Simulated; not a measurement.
hcp Mg, treated with LDA (PAW).

A perfect cell of 2 atoms has -3803.2057 eV. A cell of 36 sites with one atom taken out, atoms relaxed at the host's volume, has -66555.2204 eV. Energies are extrapolated to zero smearing.

Defect cell: Settings: plane-wave cutoff 500 eV, 5×5×5 k mesh, Fermi–Dirac smearing 0.1 eV, cell of 36 sites, scalar-relativistic PAW data made under PBE.

Perfect cell: Run with plane-wave cutoff 500 eV, 15×15×10 k mesh (along the axes of the cell as run), Fermi–Dirac smearing 0.1 eV, scalar-relativistic PAW data made under PBE.

Q: Work out the vacancy formation energy, and the share of vacant sites at 700 K if the formation entropy is left out.

A: E_f = E(35) − 35 × E_bulk per atom = -66555.2204 − 35 × (-3803.2057/2) = 0.88 eV. With k_B T = 0.06032 eV, exp(−0.88/0.06032) = 5e-07. Before relaxation the value is 0.88 eV.

Measured, for comparison: vacancy formation energy 0.73 ± 0.2 eV (midpoint of the printed range, monovacancy, our sources range from 0.73 to 0.79; as tabulated in Houze et al. (2007), arXiv:0708.0075).

The cell is finite, so the vacancy feels its images.

Note: energies are extrapolated to zero smearing, and mesh and cell size move such values by some hundredths of an eV or more.
